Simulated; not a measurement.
# HSF (singlet): correlated methods under varied settings at a displaced geometry (v1)

What do other methods and options give for HSF (singlet) at this geometry, and how long do they take?

Method: the settings change from run to run; program: unnamed code, Gaussian basis.

26 further runs of the same task are left out: 13 for a known fault of the program, 7 that didn't finish, 6 set aside as unsound or not needed.

## 1. The geometry

The geometry is a PBE0/def2-TZVP stationary point (not a proven minimum) with its atoms shifted at random (size 0.040 Å).

3 atoms, charge 0, spin multiplicity 1.

Atoms are counted from 1 here; the program's logs count them from 0.

Bond lengths: F1–S2 1.628 Å, S2–H3 1.414 Å. Angles: F1–S2–H3 96.8°.

## 2. CASCI(4,3)/6-31G*

Contents of in.yaml:

```yaml
crystal:
  periodic: [false, false, false]
  atoms:
    - {symbol: F, position_ang: [-0.000399, 0.052185, 1.036489]}
    - {symbol: S, position_ang: [-0.001232, -0.072222, -0.587046]}
    - {symbol: H, position_ang: [0.046732, 1.313926, -0.861162]}
basis:
  gaussian: {orbitals: "6-31G*"}
correlation: {active_space: {window: {electrons: 4, orbitals: 3}, fixed_orbitals: true, states: [{multiplicity: 1, weights: [1, 1, 1, 1]}, {multiplicity: 3, weights: [1]}], root: 3}}
```

Launch:

```sh
$ dft run in.yaml --threads 1 --pin off --events-out ev --progress --plain --max-ram 2393MiB
```

Standard output:

```text
Functional definition: HF
  name "HF"
  cite "Fock, Z. Phys. 61, 126 (1930) doi:10.1007/BF01340294"
  parent pbe
  exchange = exact_x
  correlation = 0
584 factors; integrals over basis functions are off by at most 1.6e-7 eV
mean field evaluation 1: about -13536.0861 eV, gradient 2.0e1 eV
mean field evaluation 2: about -13536.0940 eV, gradient 2.0e1 eV
mean field evaluation 4: about -13536.9821 eV, gradient 1.9e0 eV
mean field evaluation 8: about -13536.9923 eV, gradient 4.8e-5 eV
mean field -13536.99232575 eV, -497.4752922684 hartree, gradient 1.2e-6 eV, S^2 0.000000; 0 other end points of the search recorded, 0 dependent functions left out
reference -13536.99232575 eV, -497.4752922684 hartree; 13, 13 occupied and 23, 23 virtual orbitals, 584 factors
state -13537.06762183 eV, -497.4780593484 hartree
state -13532.25016682 eV, -497.3010211419 hartree
state -13527.96032276 eV, -497.1433722807 hartree
state -13526.01497025 eV, -497.0718818944 hartree
state -13533.28629332 eV, -497.3390980888 hartree
Total energy: -13526.01497025 eV, -497.0718818944 hartree
```

It took 0.21 s on 1 thread of Arm Neoverse V1, shared host.

From the report: 5 determinants; active occupations (of the averaged states) 1.79, 1.20, 1.00.

## 3. CCSD(T) on RHF/cc-pVDZ

Contents of in.yaml:

```yaml
crystal:
  periodic: [false, false, false]
  atoms:
    - {symbol: F, position_ang: [-0.000399, 0.052185, 1.036489]}
    - {symbol: S, position_ang: [-0.001232, -0.072222, -0.587046]}
    - {symbol: H, position_ang: [0.046732, 1.313926, -0.861162]}
basis:
  gaussian: {orbitals: cc-pVDZ}
magnetization: {spin_polarized: false}
correlation: {method: ccsd_t, electrons: outside_noble_gas, diis_vectors: 4}
output: {forces: true}
```

Same command.

Standard output:

```text
Functional definition: HF
  name "HF"
  cite "Fock, Z. Phys. 61, 126 (1930) doi:10.1007/BF01340294"
  parent pbe
  exchange = exact_x
  correlation = 0
366 factors; integrals over basis functions are off by at most 1.3e-3 eV
mean field evaluation 1: about -13536.9174 eV, gradient 2.0e1 eV
mean field evaluation 2: about -13536.9219 eV, gradient 2.0e1 eV
mean field evaluation 4: about -13537.7388 eV, gradient 2.0e0 eV
mean field evaluation 8: about -13537.7492 eV, gradient 4.0e-5 eV
mean field evaluation 16: about -13537.7484 eV, gradient 4.4e-1 eV
mean field -13537.74922958 eV, -497.5031079712 hartree, gradient 3.4e-6 eV, S^2 0.000000; 0 other end points of the search recorded, 0 dependent functions left out
6 core orbitals not correlated: weight in the atoms' cores, before any rotation towards them, 1.000 or more for the frozen orbitals, at most 0.000 for the correlated occupied ones
reference -13537.74922958 eV, -497.5031079712 hartree; 7, 7 occupied and 24, 24 virtual orbitals, 366 factors
second order -8.72264392 eV of doubles, -0.00000000 eV of singles
cycle   1  -9.00766479 eV  change   -2.9e-1 eV  update   6.9e-2
cycle   2  -9.24175460 eV  change   -2.3e-1 eV  update   2.2e-2
cycle   3  -9.30287461 eV  change   -6.1e-2 eV  update   1.1e-2
cycle   4  -9.29861471 eV  change    4.3e-3 eV  update   2.4e-3
cycle   5  -9.29869075 eV  change   -7.6e-5 eV  update   1.0e-3
cycle   6  -9.29869896 eV  change   -8.2e-6 eV  update   3.2e-4
cycle   7  -9.29862430 eV  change    7.5e-5 eV  update   1.3e-4
cycle   8  -9.29869647 eV  change   -7.2e-5 eV  update   4.4e-5
cycle   9  -9.29871558 eV  change   -1.9e-5 eV  update   2.0e-5
cycle  10  -9.29872847 eV  change   -1.3e-5 eV  update   9.5e-6
cycle  11  -9.29873244 eV  change   -4.0e-6 eV  update   3.7e-6
perturbative correction -0.18522709 eV, -0.0068069700 hartree
the calculation of the forces begins
Total energy: -13547.23318911 eV, -497.8516370555 hartree
Atom 0 at    -0.000399     0.052185     1.036489 Å, force     0.001937     0.143615     1.411173 eV/Å
Atom 1 at    -0.001232    -0.072222    -0.587046 Å, force     0.040107     1.068922    -1.692512 eV/Å
Atom 2 at     0.046732     1.313926    -0.861162 Å, force    -0.042044    -1.212538     0.281339 eV/Å
Dipole moment:     0.006357     0.166585    -0.314557 e Å
```

Wall time 0.69 s (1 thread of Arm Neoverse V1, shared host).

From the report: correlation -9.4840 eV; T1 0.012; largest double amplitude 0.05.

## 4. HF/cc-pVDZ

Changes to in.yaml since step 3:

```diff
@@ -9,3 +9,3 @@
 magnetization: {spin_polarized: false}
-correlation: {method: ccsd_t, electrons: outside_noble_gas, diis_vectors: 4}
-output: {forces: true}
+hamiltonian: {xc: hf}
+output: {orbitals: {seedname: orbitals}}
```

Same command.

Standard output:

```text
Functional definition: HF
  name "HF"
  cite "Fock, Z. Phys. 61, 126 (1930) doi:10.1007/BF01340294"
  parent pbe
  exchange = exact_x
  correlation = 0
366 factors; integrals over basis functions are off by at most 1.3e-3 eV
mean field evaluation 1: about -13536.9174 eV, gradient 2.0e1 eV
mean field evaluation 2: about -13536.9219 eV, gradient 2.0e1 eV
mean field evaluation 4: about -13537.7388 eV, gradient 2.0e0 eV
mean field evaluation 8: about -13537.7492 eV, gradient 4.0e-5 eV
mean field -13537.74922958 eV, -497.5031079712 hartree, gradient 2.5e-5 eV, S^2 0.000000; 0 other end points of the search recorded, 0 dependent functions left out
reference -13537.74922958 eV, -497.5031079712 hartree; 13, 13 occupied and 24, 24 virtual orbitals, 366 factors
Total energy: -13537.74922958 eV, -497.5031079712 hartree
```

Wall time 0.18 s (1 thread of Arm Neoverse V1, shared host).

## 5. CCSD on UHF/6-31G

Contents of in.yaml:

```yaml
crystal:
  periodic: [false, false, false]
  atoms:
    - {symbol: F, position_ang: [-0.000399, 0.052185, 1.036489]}
    - {symbol: S, position_ang: [-0.001232, -0.072222, -0.587046]}
    - {symbol: H, position_ang: [0.046732, 1.313926, -0.861162]}
basis:
  gaussian: {orbitals: 6-31G}
magnetization: {spin_polarized: true, initial_magnetization: 0}
hamiltonian: {pseudopotentials: {relativity: none}}
correlation: {method: ccsd, electrons: all}
scf: {lower_state_search: full}
output: {forces: true}
```

The command is unchanged.

Standard output:

```text
Functional definition: HF
  name "HF"
  cite "Fock, Z. Phys. 61, 126 (1930) doi:10.1007/BF01340294"
  parent pbe
  exchange = exact_x
  correlation = 0
250 factors; integrals over basis functions are off by at most 3.2e-4 eV
mean field evaluation 1: about -13534.3741 eV, gradient 1.3e1 eV
mean field evaluation 2: about -13534.3780 eV, gradient 1.3e1 eV
mean field evaluation 4: about -13535.1848 eV, gradient 1.0e0 eV
mean field evaluation 8: about -13535.1925 eV, gradient 2.3e-3 eV
mean field evaluation 16: about -13535.1850 eV, gradient 2.3e-1 eV
mean field evaluation 32: about -13531.2882 eV, gradient 2.9e-4 eV
mean field -13535.19246801 eV, -497.4091487163 hartree, gradient 2.6e-6 eV, S^2 0.000000; 0 other end points of the search recorded, 0 dependent functions left out
reference -13535.19246801 eV, -497.4091487163 hartree; 13, 13 occupied and 11, 11 virtual orbitals, 250 factors
second order -4.99235569 eV of doubles, -0.00000000 eV of singles
cycle   1  -5.06677130 eV  change   -7.4e-2 eV  update   6.0e-2
cycle   2  -5.24486832 eV  change   -1.8e-1 eV  update   2.0e-2
cycle   3  -5.29102631 eV  change   -4.6e-2 eV  update   9.6e-3
cycle   4  -5.29080248 eV  change    2.2e-4 eV  update   2.2e-3
cycle   5  -5.29088513 eV  change   -8.3e-5 eV  update   9.0e-4
cycle   6  -5.29086331 eV  change    2.2e-5 eV  update   3.0e-4
cycle   7  -5.29073453 eV  change    1.3e-4 eV  update   9.7e-5
cycle   8  -5.29074711 eV  change   -1.3e-5 eV  update   3.6e-5
cycle   9  -5.29076206 eV  change   -1.5e-5 eV  update   1.4e-5
cycle  10  -5.29076005 eV  change    2.0e-6 eV  update   5.0e-6
cycle  11  -5.29076173 eV  change   -1.7e-6 eV  update   1.7e-6
cycle  12  -5.29076133 eV  change    4.0e-7 eV  update   5.3e-7
the calculation of the forces begins
Total energy: -13540.48322934 eV, -497.6035806090 hartree
Atom 0 at    -0.000399     0.052185     1.036489 Å, force     0.001968     0.349265     4.734014 eV/Å
Atom 1 at    -0.001232    -0.072222    -0.587046 Å, force     0.013000     0.084253    -4.803940 eV/Å
Atom 2 at     0.046732     1.313926    -0.861162 Å, force    -0.014967    -0.433518     0.069927 eV/Å
Dipole moment:     0.008243     0.217401    -0.385125 e Å
```

Run time: 1 s. Hardware: 1 thread of Arm Neoverse V1, shared host.

From the report: ⟨S²⟩ of the determinant 0.000 (pure singlet: 0.00); correlation -5.2908 eV; T1 0.008; largest double amplitude 0.07.

## 6. CCSD(T) on UHF/cc-pVDZ

Contents of in.yaml:

```yaml
crystal:
  periodic: [false, false, false]
  atoms:
    - {symbol: F, position_ang: [-0.000399, 0.052185, 1.036489]}
    - {symbol: S, position_ang: [-0.001232, -0.072222, -0.587046]}
    - {symbol: H, position_ang: [0.046732, 1.313926, -0.861162]}
basis:
  gaussian: {orbitals: cc-pVDZ}
magnetization: {spin_polarized: true, initial_magnetization: 0}
correlation: {method: ccsd_t, electrons: outside_noble_gas, diis_vectors: 4}
accuracy: high
scf: {lower_state_search: off}
```

Same command.

Standard output:

```text
Functional definition: HF
  name "HF"
  cite "Fock, Z. Phys. 61, 126 (1930) doi:10.1007/BF01340294"
  parent pbe
  exchange = exact_x
  correlation = 0
these checks for a lower state are left out or cut short: stability, starts, cluster_reference, orbital_swaps, neighbouring_geometries, increment
739 factors; integrals over basis functions are off by at most 3.1e-9 eV
mean field evaluation 1: about -13536.8879 eV, gradient 1.4e1 eV
mean field evaluation 2: about -13536.9199 eV, gradient 1.4e1 eV
mean field evaluation 4: about -13537.7376 eV, gradient 1.4e0 eV
mean field evaluation 8: about -13537.7494 eV, gradient 1.9e-3 eV
mean field -13537.74937145 eV, -497.5031131845 hartree, gradient 2.6e-8 eV, S^2 0.000000; 0 other end points of the search recorded, 0 dependent functions left out
6 core orbitals not correlated: weight in the atoms' cores, before any rotation towards them, 1.000 or more for the frozen orbitals, at most 0.000 for the correlated occupied ones
reference -13537.74937145 eV, -497.5031131845 hartree; 7, 7 occupied and 24, 24 virtual orbitals, 739 factors
second order -8.72271544 eV of doubles, -0.00000000 eV of singles
cycle   1  -9.00771392 eV  change   -2.8e-1 eV  update   6.9e-2
cycle   2  -9.23856572 eV  change   -2.3e-1 eV  update   2.2e-2
cycle   3  -9.30111025 eV  change   -6.3e-2 eV  update   1.1e-2
cycle   4  -9.29912485 eV  change    2.0e-3 eV  update   2.4e-3
cycle   5  -9.29888002 eV  change    2.4e-4 eV  update   1.0e-3
cycle   6  -9.29872472 eV  change    1.6e-4 eV  update   3.3e-4
cycle   7  -9.29867486 eV  change    5.0e-5 eV  update   1.3e-4
cycle   8  -9.29874365 eV  change   -6.9e-5 eV  update   4.6e-5
cycle   9  -9.29877169 eV  change   -2.8e-5 eV  update   2.0e-5
cycle  10  -9.29878039 eV  change   -8.7e-6 eV  update   1.0e-5
cycle  11  -9.29878561 eV  change   -5.2e-6 eV  update   4.0e-6
cycle  12  -9.29878588 eV  change   -2.8e-7 eV  update   1.9e-6
cycle  13  -9.29878587 eV  change    1.9e-8 eV  update   6.5e-7
cycle  14  -9.29878579 eV  change    8.0e-8 eV  update   2.6e-7
cycle  15  -9.29878574 eV  change    4.6e-8 eV  update   1.1e-7
cycle  16  -9.29878569 eV  change    5.1e-8 eV  update   4.6e-8
cycle  17  -9.29878568 eV  change    9.3e-9 eV  update   2.9e-8
cycle  18  -9.29878567 eV  change    6.3e-9 eV  update   1.8e-8
cycle  19  -9.29878554 eV  change    1.4e-7 eV  update   8.0e-8
cycle  20  -9.29878553 eV  change    6.0e-9 eV  update   2.5e-8
cycle  21  -9.29878553 eV  change    1.7e-9 eV  update   7.7e-9
cycle  22  -9.29878553 eV  change   8.1e-10 eV  update   3.2e-9
cycle  23  -9.29878553 eV  change  -4.6e-10 eV  update   1.1e-9
perturbative correction -0.18522667 eV, -0.0068069547 hartree
Total energy: -13547.23338365 eV, -497.8516442045 hartree
Checks for a lower state left out: stability, starts, cluster_reference, orbital_swaps, neighbouring_geometries, increment
```

Run time: 1.6 s. Hardware: 1 thread of Arm Neoverse V1, shared host.

From the report: ⟨S²⟩ of the determinant 0.000 (pure singlet: 0.00); correlation -9.4840 eV; T1 0.012; largest double amplitude 0.05.

[end of part 1 of 2]
